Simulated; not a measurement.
# CH2Li (doublet): PBE-QIDH, RPA-PBE over a scan of the distance C1–Li2, 6-31G

Aim: run CH2Li (doublet) with these functionals over a scan of the distance C1–Li2, and hold them against the top wave-function level at the same points.

Program: an electronic-structure code, Gaussian basis. Level of theory: 6-31G, all electrons in the functionals, frozen cores in the correlation of double hybrids and RPA. These are calculated values, not measurements.

The runs, in order: PBE-QIDH, RPA-PBE, at 1.556 Å; 1.716 Å; 1.909 Å; 2.140 Å; 2.340 Å; 2.619 Å; 2.984 Å; 3.586 Å; 4.174 Å; 5.153 Å; 6.407 Å.

51 further runs of the same task are left out: 33 for a known fault of the program, 12 that didn't finish, 6 set aside as unsound or not needed. Runs told in other sessions of the task aren't counted.

## Step 1: The geometry

The geometry derives from a PBE0/def2-TZVP stationary point (not a proven minimum). One bond is set to the value named and the two fragments are kept rigid.

4 atoms, charge 0, spin multiplicity 2.

Atoms are counted from 1 here; the program's logs count them from 0.

Bond lengths: C1–Li2 1.909 Å, C1–H3 1.100 Å, C1–H4 1.100 Å. Angles: Li2–C1–H3 127.2°, Li2–C1–H4 127.2°, H3–C1–H4 105.6°.

No dispersion term is added.

The geometry shown and the zero of energy belong to the point 1.909 Å. The yardstick, FCI, and other wave-function levels (R restricted, U unrestricted, valence and pair active spaces) come from earlier runs.

## Step 2: PBE-QIDH, 1.556 Å

in.yaml reads:

```yaml
crystal:
  periodic: [false, false, false]
  atoms:
    - {symbol: C, position_ang: [0.000000, 0.000000, 0.451150]}
    - {symbol: Li, position_ang: [0.000000, 0.000000, -1.104850]}
    - {symbol: H, position_ang: [0.000000, 0.876160, 1.116205]}
    - {symbol: H, position_ang: [0.000000, -0.876160, 1.116205]}
basis:
  gaussian: {orbitals: 6-31G}
magnetization: {spin_polarized: true, initial_magnetization: 1}
hamiltonian: {xc: {name: PBE-QIDH}}
correlation: {electrons: outside_noble_gas}
```

Run with:

```
$ dft run in.yaml --threads 1 --pin off --events-out ev --progress --plain --max-ram 2393MiB
```

The log of the run:

```text
Functional definition: PBE-QIDH
  name "PBE-QIDH"
  cite "Brémond, Sancho-García, Pérez-Jiménez & Adamo, J. Chem. Phys. 141, 031101 (2014) doi:10.1063/1.4890314"
  cite "Perdew, Burke & Ernzerhof, Phys. Rev. Lett. 77, 3865 (1996) doi:10.1103/PhysRevLett.77.3865"
  parameter a = 3^(-1/3)
  parameter c = 1/3
  exchange = (1 - a)*pbe_x + a*exact_x
  correlation = (1 - c)*pbe_c + c*(mp2_os + mp2_ss)
317 factors; integrals over basis functions are off by at most 2.6e-4 eV
mean field evaluation 1: about -1264.0616 eV, gradient 1.9e1 eV
mean field evaluation 2: about -1264.0827 eV, gradient 1.9e1 eV
mean field evaluation 4: about -1266.1720 eV, gradient 5.8e-1 eV
mean field evaluation 8: about -1266.1765 eV, gradient 1.3e-2 eV
mean field evaluation 16: about -1266.1766 eV, gradient 9.0e-6 eV
mean field -1266.17655368 eV, -46.5311301024 hartree, gradient 9.0e-6 eV, S^2 0.753380; 0 other end points of the search recorded, 0 dependent functions left out
2 core orbitals not correlated: weight in the atoms' cores, before any rotation towards them, 1.000 or more for the frozen orbitals, at most 0.000 for the correlated occupied ones
reference -1266.17657083 eV, -46.5311307326 hartree; 4, 3 occupied and 16, 17 virtual orbitals, 317 factors
second order -2.42699396 eV of doubles, -0.00000000 eV of singles
Total energy: -1266.98556882 eV, -46.5608608603 hartree
```

Wall time 0.57 s (1 thread of AMD EPYC 7B13, shared host).

From the report: ⟨S²⟩ of the determinant 0.753 (pure doublet: 0.75).

## Step 3: PBE-QIDH, 1.716 Å

in.yaml reads:

```yaml
crystal:
  periodic: [false, false, false]
  atoms:
    - {symbol: C, position_ang: [0.000000, 0.000000, 0.504116]}
    - {symbol: Li, position_ang: [0.000000, 0.000000, -1.211884]}
    - {symbol: H, position_ang: [0.000000, 0.876160, 1.169171]}
    - {symbol: H, position_ang: [0.000000, -0.876160, 1.169171]}
basis:
  gaussian: {orbitals: 6-31G}
magnetization: {spin_polarized: true, initial_magnetization: 1}
hamiltonian: {xc: {name: PBE-QIDH}}
correlation: {electrons: outside_noble_gas}
```

Same command.

The log of the run, shortened:

```text
Functional definition: PBE-QIDH
  name "PBE-QIDH"
  cite "Brémond, Sancho-García, Pérez-Jiménez & Adamo, J. Chem. Phys. 141, 031101 (2014) doi:10.1063/1.4890314"
  cite "Perdew, Burke & Ernzerhof, Phys. Rev. Lett. 77, 3865 (1996) doi:10.1103/PhysRevLett.77.3865"
[...]
317 factors; integrals over basis functions are off by at most 2.7e-4 eV
[...]
mean field -1266.93496822 eV, -46.5590013226 hartree, gradient 9.0e-6 eV, S^2 0.753903; 0 other end points of the search recorded, 0 dependent functions left out
2 core orbitals not correlated: weight in the atoms' cores, before any rotation towards them, 1.000 or more for the frozen orbitals, at most 0.000 for the correlated occupied ones
reference -1266.93498506 eV, -46.5590019415 hartree; 4, 3 occupied and 16, 17 virtual orbitals, 317 factors
second order -2.43950370 eV of doubles, -0.00000000 eV of singles
Total energy: -1267.74815296 eV, -46.5888853107 hartree
```

It took 0.6 s on 1 thread of AMD EPYC 7B13, shared host.

From the report: ⟨S²⟩ of the determinant 0.754 (pure doublet: 0.75).

## Step 4: PBE-QIDH, 1.909 Å

in.yaml reads:

```yaml
crystal:
  periodic: [false, false, false]
  atoms:
    - {symbol: C, position_ang: [0.000000, 0.000000, 0.568010]}
    - {symbol: Li, position_ang: [0.000000, 0.000000, -1.341005]}
    - {symbol: H, position_ang: [0.000000, 0.876160, 1.233065]}
    - {symbol: H, position_ang: [0.000000, -0.876160, 1.233065]}
basis:
  gaussian: {orbitals: 6-31G}
magnetization: {spin_polarized: true, initial_magnetization: 1}
hamiltonian: {xc: {name: PBE-QIDH}}
correlation: {electrons: outside_noble_gas}
```

Same command.

The log of the run, shortened:

```text
Functional definition: PBE-QIDH
  name "PBE-QIDH"
  cite "Brémond, Sancho-García, Pérez-Jiménez & Adamo, J. Chem. Phys. 141, 031101 (2014) doi:10.1063/1.4890314"
  cite "Perdew, Burke & Ernzerhof, Phys. Rev. Lett. 77, 3865 (1996) doi:10.1103/PhysRevLett.77.3865"
[...]
317 factors; integrals over basis functions are off by at most 2.7e-4 eV
[...]
mean field -1267.18606568 eV, -46.5682289843 hartree, gradient 9.9e-6 eV, S^2 0.755241; 0 other end points of the search recorded, 0 dependent functions left out
2 core orbitals not correlated: weight in the atoms' cores, before any rotation towards them, 1.000 or more for the frozen orbitals, at most 0.000 for the correlated occupied ones
reference -1267.18608089 eV, -46.5682295430 hartree; 4, 3 occupied and 16, 17 virtual orbitals, 317 factors
second order -2.47396811 eV of doubles, -0.00000000 eV of singles
Total energy: -1268.01073692 eV, -46.5985350934 hartree
```

Wall time 0.63 s (1 thread of AMD EPYC 7B13, shared host).

From the report: ⟨S²⟩ of the determinant 0.755 (pure doublet: 0.75).

## Step 5: PBE-QIDH, 2.140 Å

in.yaml reads:

```yaml
crystal:
  periodic: [false, false, false]
  atoms:
    - {symbol: C, position_ang: [0.000000, 0.000000, 0.644474]}
    - {symbol: Li, position_ang: [0.000000, 0.000000, -1.495526]}
    - {symbol: H, position_ang: [0.000000, 0.876160, 1.309529]}
    - {symbol: H, position_ang: [0.000000, -0.876160, 1.309529]}
basis:
  gaussian: {orbitals: 6-31G}
magnetization: {spin_polarized: true, initial_magnetization: 1}
hamiltonian: {xc: {name: PBE-QIDH}}
correlation: {electrons: outside_noble_gas}
```

The command is unchanged.

The log of the run, shortened:

```text
Functional definition: PBE-QIDH
  name "PBE-QIDH"
  cite "Brémond, Sancho-García, Pérez-Jiménez & Adamo, J. Chem. Phys. 141, 031101 (2014) doi:10.1063/1.4890314"
  cite "Perdew, Burke & Ernzerhof, Phys. Rev. Lett. 77, 3865 (1996) doi:10.1103/PhysRevLett.77.3865"
[...]
317 factors; integrals over basis functions are off by at most 2.7e-4 eV
[...]
mean field -1267.00896062 eV, -46.5617204931 hartree, gradient 7.3e-7 eV, S^2 0.759245; 0 other end points of the search recorded, 0 dependent functions left out
2 core orbitals not correlated: weight in the atoms' cores, before any rotation towards them, 1.000 or more for the frozen orbitals, at most 0.000 for the correlated occupied ones
reference -1267.00897441 eV, -46.5617210000 hartree; 4, 3 occupied and 16, 17 virtual orbitals, 317 factors
second order -2.52705085 eV of doubles, -0.00000000 eV of singles
Total energy: -1267.85132470 eV, -46.5926768021 hartree
```

Run time: 0.6 s. Hardware: 1 thread of AMD EPYC 7B13, shared host.

From the report: ⟨S²⟩ of the determinant 0.759 (pure doublet: 0.75).

From 1.909 Å: +0.159 eV.

## Step 6: PBE-QIDH, 2.340 Å

in.yaml reads:

```yaml
crystal:
  periodic: [false, false, false]
  atoms:
    - {symbol: C, position_ang: [0.000000, 0.000000, 0.710681]}
    - {symbol: Li, position_ang: [0.000000, 0.000000, -1.629319]}
    - {symbol: H, position_ang: [0.000000, 0.876160, 1.375736]}
    - {symbol: H, position_ang: [0.000000, -0.876160, 1.375736]}
basis:
  gaussian: {orbitals: 6-31G}
magnetization: {spin_polarized: true, initial_magnetization: 1}
hamiltonian: {xc: {name: PBE-QIDH}}
correlation: {electrons: outside_noble_gas}
```

The command is unchanged.

The log of the run, shortened:

```text
Functional definition: PBE-QIDH
  name "PBE-QIDH"
  cite "Brémond, Sancho-García, Pérez-Jiménez & Adamo, J. Chem. Phys. 141, 031101 (2014) doi:10.1063/1.4890314"
  cite "Perdew, Burke & Ernzerhof, Phys. Rev. Lett. 77, 3865 (1996) doi:10.1103/PhysRevLett.77.3865"
[...]
317 factors; integrals over basis functions are off by at most 2.8e-4 eV
[...]
mean field -1266.67297904 eV, -46.5493733979 hartree, gradient 6.7e-6 eV, S^2 0.768872; 0 other end points of the search recorded, 0 dependent functions left out
2 core orbitals not correlated: weight in the atoms' cores, before any rotation towards them, 1.000 or more for the frozen orbitals, at most 0.000 for the correlated occupied ones
reference -1266.67299183 eV, -46.5493738680 hartree; 4, 3 occupied and 16, 17 virtual orbitals, 317 factors
second order -2.57221816 eV of doubles, -0.00000000 eV of singles
Total energy: -1267.53039789 eV, -46.5808829593 hartree
```

Wall time 0.63 s (1 thread of AMD EPYC 7B13, shared host).

From the report: ⟨S²⟩ of the determinant 0.769 (pure doublet: 0.75).

From 1.909 Å: +0.480 eV.

## Step 7: PBE-QIDH, 2.619 Å

in.yaml reads:

```yaml
crystal:
  periodic: [false, false, false]
  atoms:
    - {symbol: C, position_ang: [0.000000, 0.000000, 0.803040]}
    - {symbol: Li, position_ang: [0.000000, 0.000000, -1.815960]}
    - {symbol: H, position_ang: [0.000000, 0.876160, 1.468095]}
    - {symbol: H, position_ang: [0.000000, -0.876160, 1.468095]}
basis:
  gaussian: {orbitals: 6-31G}
magnetization: {spin_polarized: true, initial_magnetization: 1}
hamiltonian: {xc: {name: PBE-QIDH}}
correlation: {electrons: outside_noble_gas}
```

Launched as before.

The log of the run, shortened:

```text
Functional definition: PBE-QIDH
  name "PBE-QIDH"
  cite "Brémond, Sancho-García, Pérez-Jiménez & Adamo, J. Chem. Phys. 141, 031101 (2014) doi:10.1063/1.4890314"
  cite "Perdew, Burke & Ernzerhof, Phys. Rev. Lett. 77, 3865 (1996) doi:10.1103/PhysRevLett.77.3865"
[...]
317 factors; integrals over basis functions are off by at most 2.8e-4 eV
[...]
mean field -1266.12949836 eV, -46.5294008512 hartree, gradient 4.4e-6 eV, S^2 0.828345; 2 other end points of the search recorded, 0 dependent functions left out
2 core orbitals not correlated: weight in the atoms' cores, before any rotation towards them, 1.000 or more for the frozen orbitals, at most 0.000 for the correlated occupied ones
reference -1266.12951063 eV, -46.5294013024 hartree; 4, 3 occupied and 16, 17 virtual orbitals, 317 factors
second order -2.59437116 eV of doubles, -0.00000000 eV of singles
Total energy: -1266.99430102 eV, -46.5611817628 hartree
```

It took 0.82 s on 1 thread of AMD EPYC 7B13, shared host.

From the report: ⟨S²⟩ of the determinant 0.828 (pure doublet: 0.75).

From 1.909 Å: +1.016 eV.

## Step 8: PBE-QIDH, 2.984 Å

in.yaml reads:

```yaml
crystal:
  periodic: [false, false, false]
  atoms:
    - {symbol: C, position_ang: [0.000000, 0.000000, 0.923868]}
    - {symbol: Li, position_ang: [0.000000, 0.000000, -2.060132]}
    - {symbol: H, position_ang: [0.000000, 0.876160, 1.588923]}
    - {symbol: H, position_ang: [0.000000, -0.876160, 1.588923]}
basis:
  gaussian: {orbitals: 6-31G}
magnetization: {spin_polarized: true, initial_magnetization: 1}
hamiltonian: {xc: {name: PBE-QIDH}}
correlation: {electrons: outside_noble_gas}
```

Same command.

The log of the run, shortened:

```text
Functional definition: PBE-QIDH
  name "PBE-QIDH"
  cite "Brémond, Sancho-García, Pérez-Jiménez & Adamo, J. Chem. Phys. 141, 031101 (2014) doi:10.1063/1.4890314"
  cite "Perdew, Burke & Ernzerhof, Phys. Rev. Lett. 77, 3865 (1996) doi:10.1103/PhysRevLett.77.3865"
[...]
317 factors; integrals over basis functions are off by at most 2.8e-4 eV
[...]
mean field -1265.54876469 eV, -46.5080592827 hartree, gradient 7.9e-6 eV, S^2 1.188750; 6 other end points of the search recorded, 0 dependent functions left out
2 core orbitals not correlated: weight in the atoms' cores, before any rotation towards them, 1.000 or more for the frozen orbitals, at most 0.000 for the correlated occupied ones
reference -1265.54877780 eV, -46.5080597642 hartree; 4, 3 occupied and 16, 17 virtual orbitals, 317 factors
second order -2.29941113 eV of doubles, -0.00000000 eV of singles
Total energy: -1266.31524817 eV, -46.5362270310 hartree
```

Wall time 1.7 s (1 thread of AMD EPYC 7B13, shared host).

From the report: ⟨S²⟩ of the determinant 1.189 (pure doublet: 0.75).

From 1.909 Å: +1.695 eV.

## Step 9: PBE-QIDH, 3.586 Å

in.yaml reads:

```yaml
crystal:
  periodic: [false, false, false]
  atoms:
    - {symbol: C, position_ang: [0.000000, 0.000000, 1.123151]}
    - {symbol: Li, position_ang: [0.000000, 0.000000, -2.462849]}
    - {symbol: H, position_ang: [0.000000, 0.876160, 1.788206]}
    - {symbol: H, position_ang: [0.000000, -0.876160, 1.788206]}
basis:
  gaussian: {orbitals: 6-31G}
magnetization: {spin_polarized: true, initial_magnetization: 1}
hamiltonian: {xc: {name: PBE-QIDH}}
correlation: {electrons: outside_noble_gas}
```

Same command.

The log of the run, shortened:

```text
Functional definition: PBE-QIDH
  name "PBE-QIDH"
  cite "Brémond, Sancho-García, Pérez-Jiménez & Adamo, J. Chem. Phys. 141, 031101 (2014) doi:10.1063/1.4890314"
  cite "Perdew, Burke & Ernzerhof, Phys. Rev. Lett. 77, 3865 (1996) doi:10.1103/PhysRevLett.77.3865"
[...]
317 factors; integrals over basis functions are off by at most 2.9e-4 eV
[...]
mean field -1265.11768482 eV, -46.4922173897 hartree, gradient 2.9e-6 eV, S^2 1.590614; 8 other end points of the search recorded, 0 dependent functions left out
2 core orbitals not correlated: weight in the atoms' cores, before any rotation towards them, 1.000 or more for the frozen orbitals, at most 0.000 for the correlated occupied ones
reference -1265.11769750 eV, -46.4922178555 hartree; 4, 3 occupied and 16, 17 virtual orbitals, 317 factors
second order -1.86514216 eV of doubles, -0.00000000 eV of singles
Total energy: -1265.73941155 eV, -46.5150654255 hartree
```

It took 2.4 s on 1 thread of AMD EPYC 7B13, shared host.

From the report: ⟨S²⟩ of the determinant 1.591 (pure doublet: 0.75). The determinant of PBE-QIDH (⟨S²⟩ 1.59) is far from a pure spin state, so its energy mixes those of several spin states; that is harmless only where they are near-degenerate.

From 1.909 Å: +2.271 eV.

## Step 10: PBE-QIDH, 4.174 Å

in.yaml reads:

```yaml
crystal:
  periodic: [false, false, false]
  atoms:
    - {symbol: C, position_ang: [0.000000, 0.000000, 1.317799]}
    - {symbol: Li, position_ang: [0.000000, 0.000000, -2.856201]}
    - {symbol: H, position_ang: [0.000000, 0.876160, 1.982854]}
    - {symbol: H, position_ang: [0.000000, -0.876160, 1.982854]}
basis:
  gaussian: {orbitals: 6-31G}
magnetization: {spin_polarized: true, initial_magnetization: 1}
hamiltonian: {xc: {name: PBE-QIDH}}
correlation: {electrons: outside_noble_gas}
```

Launched as before.

The log of the run, shortened:

```text
Functional definition: PBE-QIDH
  name "PBE-QIDH"
  cite "Brémond, Sancho-García, Pérez-Jiménez & Adamo, J. Chem. Phys. 141, 031101 (2014) doi:10.1063/1.4890314"
  cite "Perdew, Burke & Ernzerhof, Phys. Rev. Lett. 77, 3865 (1996) doi:10.1103/PhysRevLett.77.3865"
[...]
317 factors; integrals over basis functions are off by at most 2.9e-4 eV
[...]
mean field -1264.98068850 eV, -46.4871828677 hartree, gradient 1.0e-6 eV, S^2 1.710056; 1 other end points of the search recorded, 0 dependent functions left out
2 core orbitals not correlated: weight in the atoms' cores, before any rotation towards them, 1.000 or more for the frozen orbitals, at most 0.000 for the correlated occupied ones
reference -1264.98070123 eV, -46.4871833353 hartree; 4, 3 occupied and 16, 17 virtual orbitals, 317 factors
second order -1.72679234 eV of doubles, -0.00000000 eV of singles
Total energy: -1265.55629867 eV, -46.5083361513 hartree
```

Wall time 0.97 s (1 thread of AMD EPYC 7B13, shared host).

From the report: ⟨S²⟩ of the determinant 1.710 (pure doublet: 0.75). The determinant of PBE-QIDH (⟨S²⟩ 1.71) is far from a pure spin state, so its energy mixes those of several spin states; that is harmless only where they are near-degenerate.

From 1.909 Å: +2.454 eV.

## Step 11: PBE-QIDH, 5.153 Å

in.yaml reads:

```yaml
crystal:
  periodic: [false, false, false]
  atoms:
    - {symbol: C, position_ang: [0.000000, 0.000000, 1.641882]}
    - {symbol: Li, position_ang: [0.000000, 0.000000, -3.511118]}
    - {symbol: H, position_ang: [0.000000, 0.876160, 2.306937]}
    - {symbol: H, position_ang: [0.000000, -0.876160, 2.306937]}
basis:
  gaussian: {orbitals: 6-31G}
magnetization: {spin_polarized: true, initial_magnetization: 1}
hamiltonian: {xc: {name: PBE-QIDH}}
correlation: {electrons: outside_noble_gas}
```

The command is unchanged.

The log of the run, shortened:

```text
Functional definition: PBE-QIDH
  name "PBE-QIDH"
  cite "Brémond, Sancho-García, Pérez-Jiménez & Adamo, J. Chem. Phys. 141, 031101 (2014) doi:10.1063/1.4890314"
  cite "Perdew, Burke & Ernzerhof, Phys. Rev. Lett. 77, 3865 (1996) doi:10.1103/PhysRevLett.77.3865"
[...]
317 factors; integrals over basis functions are off by at most 2.9e-4 eV
[...]
mean field -1264.92481338 eV, -46.4851294948 hartree, gradient 9.5e-6 eV, S^2 1.752372; 0 other end points of the search recorded, 0 dependent functions left out
2 core orbitals not correlated: weight in the atoms' cores, before any rotation towards them, 1.000 or more for the frozen orbitals, at most 0.000 for the correlated occupied ones
reference -1264.92482586 eV, -46.4851299535 hartree; 4, 3 occupied and 16, 17 virtual orbitals, 317 factors
second order -1.67715808 eV of doubles, -0.00000000 eV of singles
Total energy: -1265.48387855 eV, -46.5056747611 hartree
```

It took 0.66 s on 1 thread of AMD EPYC 7B13, shared host.

From the report: ⟨S²⟩ of the determinant 1.752 (pure doublet: 0.75). The determinant of PBE-QIDH (⟨S²⟩ 1.75) is far from a pure spin state, so its energy mixes those of several spin states; that is harmless only where they are near-degenerate.

From 1.909 Å: +2.527 eV.

## Step 12: PBE-QIDH, 6.407 Å

in.yaml reads:

```yaml
crystal:
  periodic: [false, false, false]
  atoms:
    - {symbol: C, position_ang: [0.000000, 0.000000, 1.269223]}
    - {symbol: Li, position_ang: [0.000000, 0.000000, -5.137778]}
    - {symbol: H, position_ang: [0.000000, 0.876160, 1.934278]}
    - {symbol: H, position_ang: [0.000000, -0.876160, 1.934278]}
basis:
  gaussian: {orbitals: 6-31G}
magnetization: {spin_polarized: true, initial_magnetization: 1}
hamiltonian: {xc: {name: PBE-QIDH}}
correlation: {electrons: outside_noble_gas}
```

Launched as before.

The log of the run, shortened:

```text
Functional definition: PBE-QIDH
  name "PBE-QIDH"
  cite "Brémond, Sancho-García, Pérez-Jiménez & Adamo, J. Chem. Phys. 141, 031101 (2014) doi:10.1063/1.4890314"
  cite "Perdew, Burke & Ernzerhof, Phys. Rev. Lett. 77, 3865 (1996) doi:10.1103/PhysRevLett.77.3865"
[...]
317 factors; integrals over basis functions are off by at most 2.9e-4 eV
[...]
mean field -1264.91363527 eV, -46.4847187069 hartree, gradient 8.6e-6 eV, S^2 1.757774; 0 other end points of the search recorded, 0 dependent functions left out
2 core orbitals not correlated: weight in the atoms' cores, before any rotation towards them, 1.000 or more for the frozen orbitals, at most 0.000 for the correlated occupied ones
reference -1264.91364859 eV, -46.4847191963 hartree; 4, 3 occupied and 16, 17 virtual orbitals, 317 factors
second order -1.66829769 eV of doubles, -0.00000000 eV of singles
Total energy: -1265.46974782 eV, -46.5051554661 hartree
```

Run time: 0.66 s. Hardware: 1 thread of AMD EPYC 7B13, shared host.

From the report: ⟨S²⟩ of the determinant 1.758 (pure doublet: 0.75). The determinant of PBE-QIDH (⟨S²⟩ 1.76) is far from a pure spin state, so its energy mixes those of several spin states; that is harmless only where they are near-degenerate.

From 1.909 Å: +2.541 eV.

## Step 13: RPA-PBE, 1.556 Å

in.yaml reads:

```yaml
crystal:
  periodic: [false, false, false]
  atoms:
    - {symbol: C, position_ang: [0.000000, 0.000000, 0.451150]}
    - {symbol: Li, position_ang: [0.000000, 0.000000, -1.104850]}
    - {symbol: H, position_ang: [0.000000, 0.876160, 1.116205]}
    - {symbol: H, position_ang: [0.000000, -0.876160, 1.116205]}
basis:
  gaussian: {orbitals: 6-31G}
magnetization: {spin_polarized: true, initial_magnetization: 1}
hamiltonian: {xc: {name: PBE}}
correlation: {method: rpa, electrons: outside_noble_gas}
```

Launched as before.

The log of the run, shortened:

```text
Functional definition: PBE
  name "PBE"
  cite "Perdew, Burke & Ernzerhof, Phys. Rev. Lett. 77, 3865 (1996) doi:10.1103/PhysRevLett.77.3865"
  parent pbe
[...]
317 factors; integrals over basis functions are off by at most 2.6e-4 eV
[...]
mean field -1268.02704976 eV, -46.5991345792 hartree, gradient 5.6e-6 eV, S^2 0.751560; 0 other end points of the search recorded, 0 dependent functions left out
2 core orbitals not correlated: weight in the atoms' cores, before any rotation towards them, 0.999 or more for the frozen orbitals, at most 0.001 for the correlated occupied ones
reference -1260.90189593 eV, -46.3372900055 hartree; 4, 3 occupied and 16, 17 virtual orbitals, 317 factors
Total energy: -1265.01494806 eV, -46.4884418831 hartree
```

Run time: 0.72 s. Hardware: 1 thread of AMD EPYC 7B13, shared host.

From the report: ⟨S²⟩ of the determinant 0.752 (pure doublet: 0.75).

[end of part 1 of 2]
